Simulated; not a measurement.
Chalcopyrite AgAlSe₂ was calculated with RPBE (plane waves, PAW).

Settings: plane-wave cutoff 520 eV, 8×8×8 k mesh, Fermi–Dirac smearing 0.01 eV, no spin polarisation, scalar-relativistic PAW data made under PBE.

Cell (measured lattice):

Space group I-42d (No. 122); a = b = 5.950 Å, c = 10.750 Å, α = β = γ = 90.00°

```tsv
atom	site	symmetry	x	y	z
Al	4b	-4..	0.0000	0.0000	0.5000
Ag	4a	-4..	0.0000	0.0000	0.0000
Se	8d	.2.	0.2799	0.2500	0.1250
```
(The calculation used a cell of 8 atoms; values per cell refer to that cell.)

### Question
Predict the band gap.

### Answer

* **band gap**: 1.37 eV

Measured, for comparison: band gap 2.55 eV (temperature not stated, no zero-point or thermal correction, direct or pseudo-direct at Γ; as tabulated in Ghosh et al. (2024), arXiv:2401.16805).

Note: cell and atoms aren't relaxed at this level (largest force component 0.26 eV/Å, pressure 5.6 GPa).

Spin–orbit coupling is not included.

Static lattice: no zero-point or thermal effects.

It cost about 2.2 core-minutes (a rough figure) of CPU time.

The program is a first-principles code.
